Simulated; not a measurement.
**Question.** Si$_{2}$W (MoSi2 or CaC2 type, I4/mmm) is relaxed with DFT-r²SCAN with PAW potentials. What lattice parameters of the conventional cell result?

**Answer.** a = 3.212 Å, c = 7.807 Å.

**Question.** Give the free coordinates with the occupied sites.

**Answer.** In one choice of origin and axes:

| atom | site | symmetry | x | y | z |
|---|---|---|---|---|---|
| Si | 4e | 4mm | 0.0000 | 0.0000 | 0.3348 |
| W | 2a | 4/mmm | 0.0000 | 0.0000 | 0.0000 |

**Question.** Is it a metal or does it have a gap at this level?

**Answer.** No gap at this level.

Measured, for comparison: a (Å) 3.214 [temperature not stated; as given in Orest Pavlosiuk, Przemysław Wojciech Swatek, Jian-Ping Wang et al., Physical review. B. (2022), arXiv:2202.05362] against 3.212; c (Å) 7.831 [temperature not stated; as given in Orest Pavlosiuk, Przemysław Wojciech Swatek, Jian-Ping Wang et al., Physical review. B. (2022), arXiv:2202.05362] against 7.807. The calculation is for a static lattice.

Symmetry was held in the r²SCAN relaxation. No spin polarisation was allowed. Spin–orbit coupling is left out wherever it is not named.

Potentials: the earlier of the program's two PAW sets. The files were generated under PBE; for other functionals the program regenerates the frozen cores, and for LDA and PBEsol the local potential too.
